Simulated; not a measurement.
**H3S+ (triplet): correlated methods under varied settings at distance S1–H2 = 1.106 Å**

Aim: run H3S+ (triplet) at one geometry under a spread of methods, basis sets, frozen cores, active spaces and options, and see what each costs and gives.

Method: the settings change from run to run; program: unnamed code, Gaussian basis.

### Step 1. The system

The geometry derives from a PBE0/def2-TZVP stationary point (not a proven minimum). One bond is set to the value named and the two fragments are kept rigid.

4 atoms, charge 1, spin multiplicity 3.

Atoms are counted from 1 here; the program's logs count them from 0.

Bond lengths: S1–H2 1.106 Å, S1–H3 1.520 Å, S1–H4 1.520 Å. Angles: H2–S1–H3 89.9°, H2–S1–H4 89.9°, H3–S1–H4 179.9°.

Coordinates:

```xyz
4
H3S
S     0.0000   -0.0319    0.0000
H     0.0000    1.0741    0.0000
H     0.0000   -0.0300    1.5201
H     0.0000   -0.0300   -1.5201
```

### Step 2. BCCD/6-31G

in.yaml

```yaml
crystal:
  periodic: [false, false, false]
  atoms:
    - {symbol: S, position_ang: [0.000000, -0.031880, 0.000000]}
    - {symbol: H, position_ang: [0.000000, 1.074120, 0.000000]}
    - {symbol: H, position_ang: [0.000000, -0.029969, 1.520127]}
    - {symbol: H, position_ang: [0.000000, -0.029969, -1.520127]}
basis:
  gaussian: {orbitals: 6-31G}
total_charge: 1
magnetization: {spin_polarized: true, initial_magnetization: 2}
hamiltonian: {xc: {name: PBE0}}
correlation: {method: bccd, electrons: outside_noble_gas}
accuracy: high
```

Command:

```console
$ dft run in.yaml --threads 1 --pin off --events-out ev --progress --plain --max-ram 2393MiB
```

Standard output, shortened:

```text
Functional definition: PBE0
  name "PBE0"
  cite "Adamo & Barone, J. Chem. Phys. 110, 6158 (1999) doi:10.1063/1.478522"
  cite "Perdew, Burke & Ernzerhof, Phys. Rev. Lett. 77, 3865 (1996) doi:10.1103/PhysRevLett.77.3865"
  parent pbe
[...]
401 factors; integrals over basis functions are off by at most 4.0e-9 eV
[...]
mean field -10863.40970720 eV, -399.2229432559 hartree, gradient 1.5e-8 eV, S^2 2.009997; 0 other end points of the search recorded, 0 dependent functions left out
5 core orbitals not correlated: weight in the atoms' cores, before any rotation towards them, 1.000 or more for the frozen orbitals, at most 0.000 for the correlated occupied ones
reference -10848.21219174 eV, -398.6644448641 hartree; 5, 3 occupied and 9, 11 virtual orbitals, 401 factors
second order -1.35184537 eV of doubles, -0.08887149 eV of singles
cycle   1  -1.76092599 eV  change   -3.2e-1 eV  update   4.7e-2
[...]
cycle  19  -1.94302711 eV  change   9.3e-11 eV  update  3.7e-10
Total energy: -10850.15521885 eV, -398.7358497934 hartree
```

Wall time 0.96 s (1 thread of Intel Xeon 6975P-C, shared host).

From the report: ⟨S²⟩ of the determinant 2.010 (pure triplet: 2.00); correlation -1.9430 eV; largest double amplitude 0.13.

### Step 3. NEVPT2(2,4)/def2-SVP

in.yaml

```yaml
crystal:
  periodic: [false, false, false]
  atoms:
    - {symbol: S, position_ang: [0.000000, -0.031880, 0.000000]}
    - {symbol: H, position_ang: [0.000000, 1.074120, 0.000000]}
    - {symbol: H, position_ang: [0.000000, -0.029969, 1.520127]}
    - {symbol: H, position_ang: [0.000000, -0.029969, -1.520127]}
basis:
  gaussian: {orbitals: def2-SVP}
total_charge: 1
magnetization: {spin_polarized: false, initial_magnetization: 2}
correlation: {method: sc_nevpt2, electrons: all, active_space: {window: {electrons: 2, orbitals: 4}}}
output: {forces: true}
```

Launched as before.

Standard output, shortened:

```text
Functional definition: HF
  name "HF"
  cite "Fock, Z. Phys. 61, 126 (1930) doi:10.1007/BF01340294"
  parent pbe
[...]
317 factors; integrals over basis functions are off by at most 1.5e-3 eV
[...]
mean field -10847.36369361 eV, -398.6332631330 hartree, gradient 6.6e-7 eV, S^2 2.000000; 0 other end points of the search recorded, 0 dependent functions left out
reference -10847.36369361 eV, -398.6332631330 hartree; 10, 8 occupied and 23, 25 virtual orbitals, 317 factors
state -10847.40448012 eV, -398.6347620095 hartree
state -10847.40448012 eV, -398.6347620095 hartree; corrected -10851.42786383 eV, -398.7826186338 hartree
[...]
Total energy: -10851.42786383 eV, -398.7826186338 hartree
Atom 0 at     0.000000    -0.031880     0.000000 Å, force     0.000000   -13.062772    -0.000000 eV/Å
Atom 1 at     0.000000     1.074120     0.000000 Å, force     0.000000    13.030902    -0.000000 eV/Å
Atom 2 at     0.000000    -0.029969     1.520127 Å, force    -0.000000     0.015935    -0.085296 eV/Å
Atom 3 at     0.000000    -0.029969    -1.520127 Å, force    -0.000000     0.015935     0.085296 eV/Å
Dipole moment:     0.000000     0.183087    -0.000000 e Å
```

It took 0.42 s on 1 thread of Intel Xeon 6975P-C, shared host.

From the report: 4 determinants; active occupations 1.00, 1.00, 0.00, 0.00.

### Step 4. CCSDT(Q) on ROHF/6-31G

Changes to in.yaml since step 3:

```diff
@@ -8,6 +8,5 @@
 basis:
-  gaussian: {orbitals: def2-SVP}
+  gaussian: {orbitals: 6-31G}
 total_charge: 1
 magnetization: {spin_polarized: false, initial_magnetization: 2}
-correlation: {method: sc_nevpt2, electrons: all, active_space: {window: {electrons: 2, orbitals: 4}}}
-output: {forces: true}
+correlation: {method: ccsdt_q, electrons: valence}
```

Same command.

Standard output:

```text
Functional definition: HF
  name "HF"
  cite "Fock, Z. Phys. 61, 126 (1930) doi:10.1007/BF01340294"
  parent pbe
  exchange = exact_x
  correlation = 0
388 factors; integrals over basis functions are off by at most 1.4e-7 eV
mean field evaluation 1: about -10847.7625 eV, gradient 8.6e0 eV
mean field evaluation 2: about -10847.7698 eV, gradient 8.6e0 eV
mean field evaluation 4: about -10848.0765 eV, gradient 2.1e-1 eV
mean field evaluation 8: about -10848.0766 eV, gradient 6.7e-6 eV
mean field -10848.07661555 eV, -398.6594625311 hartree, gradient 6.7e-6 eV, S^2 2.000000; 0 other end points of the search recorded, 0 dependent functions left out
mean field evaluation 16: about -10848.2652 eV, gradient 2.4e0 eV
5 core orbitals not correlated: weight in the atoms' cores, before any rotation towards them, 1.000 or more for the frozen orbitals, at most 0.000 for the correlated occupied ones
reference -10848.07661555 eV, -398.6594625311 hartree; 5, 3 occupied and 9, 11 virtual orbitals, 388 factors
second order -1.43114293 eV of doubles, -0.14711958 eV of singles
cycle   1  -1.93370592 eV  change   -3.5e-1 eV  update   5.1e-2
cycle   2  -2.11933328 eV  change   -1.9e-1 eV  update   2.1e-2
cycle   3  -2.13216408 eV  change   -1.3e-2 eV  update   5.8e-3
cycle   4  -2.13545175 eV  change   -3.3e-3 eV  update   1.9e-3
cycle   5  -2.13514987 eV  change    3.0e-4 eV  update   5.1e-4
cycle   6  -2.13521483 eV  change   -6.5e-5 eV  update   1.6e-4
cycle   7  -2.13525134 eV  change   -3.7e-5 eV  update   5.8e-5
cycle   8  -2.13522623 eV  change    2.5e-5 eV  update   1.8e-5
cycle   9  -2.13522358 eV  change    2.6e-6 eV  update   5.1e-6
cycle  10  -2.13522750 eV  change   -3.9e-6 eV  update   1.5e-6
cycle  11  -2.13522790 eV  change   -4.0e-7 eV  update   5.8e-7
perturbative correction -0.00024120 eV, -0.0000088639 hartree
Total energy: -10850.21208465 eV, -398.7379395730 hartree
```

Run time: 1.6 s. Hardware: 1 thread of Intel Xeon 6975P-C, shared host.

From the report: correlation -2.1355 eV; T1 0.022; largest double amplitude 0.14.

### Step 5. CCSD(T) on UHF/def2-TZVP

Changes to in.yaml since step 4:

```diff
@@ -8,5 +8,6 @@
 basis:
-  gaussian: {orbitals: 6-31G}
+  gaussian: {orbitals: def2-TZVP, fitting: {mean_field: def2-universal-jkfit}}
 total_charge: 1
-magnetization: {spin_polarized: false, initial_magnetization: 2}
-correlation: {method: ccsdt_q, electrons: valence}
+magnetization: {spin_polarized: true, initial_magnetization: 2}
+correlation: {method: ccsd_t, electrons: all}
+accuracy: high
```

The command is unchanged.

Standard output, shortened:

```text
Functional definition: HF
  name "HF"
  cite "Fock, Z. Phys. 61, 126 (1930) doi:10.1007/BF01340294"
  parent pbe
[...]
182 factors; integrals over basis functions are off by at most 8.2e-1 eV
[...]
mean field -10851.81349535 eV, -398.7967903308 hartree, gradient 1.4e-8 eV, S^2 2.048296; 0 other end points of the search recorded, 0 dependent functions left out
reference -10851.81349535 eV, -398.7967903308 hartree; 10, 8 occupied and 45, 47 virtual orbitals, 182 factors
second order -6.78647329 eV of doubles, -0.00000000 eV of singles
cycle   1  -7.36345382 eV  change   -5.8e-1 eV  update   5.8e-2
[...]
cycle  20  -7.63969729 eV  change  -2.6e-10 eV  update  4.5e-10
perturbative correction -0.18543145 eV, -0.0068144802 hartree
Total energy: -10859.63862409 eV, -399.0843585080 hartree
```

Run time: 1.8 s. Hardware: 1 thread of Intel Xeon 6975P-C, shared host.

From the report: ⟨S²⟩ of the determinant 2.048 (pure triplet: 2.00); correlation -7.8251 eV; T1 0.012; largest double amplitude 0.08.

### Step 6. CCSDT(Q) on UHF/6-31++G**

Changes to in.yaml since step 5:

```diff
@@ -8,6 +8,6 @@
 basis:
-  gaussian: {orbitals: def2-TZVP, fitting: {mean_field: def2-universal-jkfit}}
+  gaussian: {orbitals: "6-31++G**"}
 total_charge: 1
 magnetization: {spin_polarized: true, initial_magnetization: 2}
-correlation: {method: ccsd_t, electrons: all}
+correlation: {method: ccsdt_q, electrons: outside_noble_gas}
 accuracy: high
```

The command is unchanged.

Standard output, shortened:

```text
Functional definition: HF
  name "HF"
  cite "Fock, Z. Phys. 61, 126 (1930) doi:10.1007/BF01340294"
  parent pbe
[...]
792 factors; integrals over basis functions are off by at most 3.7e-9 eV
[...]
mean field -10850.65085001 eV, -398.7540639024 hartree, gradient 2.6e-8 eV, S^2 2.045367; 0 other end points of the search recorded, 0 dependent functions left out
5 core orbitals not correlated: weight in the atoms' cores, before any rotation towards them, 1.000 or more for the frozen orbitals, at most 0.000 for the correlated occupied ones
reference -10850.65085001 eV, -398.7540639024 hartree; 5, 3 occupied and 31, 33 virtual orbitals, 792 factors
second order -3.20447587 eV of doubles, -0.00000000 eV of singles
cycle   1  -3.71508814 eV  change   -5.1e-1 eV  update   5.7e-2
[...]
cycle  21  -4.06246150 eV  change   6.6e-10 eV  update  2.3e-10
perturbative correction -0.00264235 eV, -0.0000971046 hartree
Total energy: -10854.71595385 eV, -398.9034537134 hartree
```

It took 8.5 s on 1 thread of Intel Xeon 6975P-C, shared host; peak memory 0.27 GiB.

From the report: ⟨S²⟩ of the determinant 2.045 (pure triplet: 2.00); correlation -4.0651 eV; T1 0.016; largest double amplitude 0.07.

### Step 7. The runs in one table

Where basis and cores are those of an earlier FCI/6-31G run (-10850.2122 eV), and the state is the same kind, the miss against it is given.

```
                        level         correlated  functions  energy (eV)  from FCI (meV)    time
BCCD/6-31G (on PBE0 orbitals)  outside noble gas         19  -10850.1552            57.0  0.96 s
         NEVPT2(2,4)/def2-SVP                all         33  -10851.4279                  0.42 s
       CCSDT(Q) on ROHF/6-31G            valence         19  -10850.2121             0.1   1.6 s
     CCSD(T) on UHF/def2-TZVP                all         55  -10859.6386                   1.8 s
    CCSDT(Q) on UHF/6-31++G**  outside noble gas         41  -10854.7160                   8.5 s
```

### Step 8. What came out

```
quantity                             value
    runs                                 5
quickest      NEVPT2(2,4)/def2-SVP, 0.42 s
 slowest  CCSDT(Q) on UHF/6-31++G**, 8.5 s
```

Total energies in different bases, with other cores or another treatment of relativity can't be set against each other. CCSDT(Q) on UHF/6-31++G** took 20 times as long as NEVPT2(2,4)/def2-SVP; the jobs differ in more than the method. Among the correlated runs with a miss given, it spans +0 to +57 meV. Cores frozen from Kohn-Sham orbitals shift the total energy.
